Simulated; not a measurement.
## Energy of anatase TiO2 (metastable phase) less that of rutile TiO2, by level of theory

Reference value: 9 ± 1 meV/atom (measured, 298 K, enthalpy difference of bulk phases, surface part removed, sources range from 9 to 18; as tabulated in Ranade et al. (2002), doi:10.1073/pnas.251534898).

```json
[
 {"level (code)": "LDA", "value (meV/atom)": "-12"},
 {"level (code)": "PBE", "value (meV/atom)": "-33"},
 {"level (code)": "PBEsol", "value (meV/atom)": "___"},
 {"level (code)": "PBE-D4", "value (meV/atom)": "-14"},
 {"level (code)": "r²SCAN", "value (meV/atom)": "-14"},
 {"level (code)": "HSE06", "value (meV/atom)": "-31"},
 {"level (code)": "PBE0", "value (meV/atom)": "___"}
]
```

**Question.** Some entries are withheld; supply them.

**Answer.** 
- PBEsol, value (meV/atom): -21
- PBE0, value (meV/atom): -29

Differences against the reference: LDA -21 meV/atom, PBE -42 meV/atom, PBEsol -30 meV/atom, PBE-D4 -23 meV/atom, r²SCAN -23 meV/atom, HSE06 -40 meV/atom, PBE0 -38 meV/atom.

The reference is too small against the doubts on it for a ranking. Wrong order of the two phases: LDA, PBE, PBEsol, PBE-D4, r²SCAN, HSE06, PBE0. All 7 levels lie below the reference.

The measured value isn't corrected to a static lattice, so vibrations enter the comparison.  Values are at the level's own equilibrium cell; PBE0 at the r²SCAN cell. The program's density-functional and Hartree–Fock values are scalar-relativistic unless marked +SOC, with PAW data made under PBE.

Differences are worked out from the printed values.
